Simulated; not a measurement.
In PBE (plane waves, PAW), SnS in the orthorhombic phase (Pnma; Sn on 4c, S on 4c) relaxes to a = 11.456 Å, b = 4.024 Å, c = 4.453 Å. Sn has 3 nearest neighbours from 2.66 Å (trigonal pyramidal); S has 3 nearest neighbours from 2.66 Å (trigonal pyramidal). Its formation energy from the elements is -0.46 eV/atom, with no fitted shifts.

It is gapped at this level: 0.93 eV (indirect).

Measured, for comparison: gap (eV) 1.08 [compiled measured gap; temperature not stated; as given in Manish Kothakonda, Aaron D. Kaplan, Eric B. Isaacs et al., ACS Materials Au (2022), arXiv:2208.02841] against 0.93 (no spin–orbit coupling). The calculation is for a static lattice.

The cell was relaxed with PBE under the symmetry of its start. A crystal of weakly bound layers computed without a dispersion correction: the cell and the soft elastic constants depend strongly on that. The references are the lowest solids computed at this level, not always the standard phases. Scalar-relativistic: spin–orbit coupling is off unless named, which matters more the heavier the elements.

Potentials: the later of the program's two PAW sets.
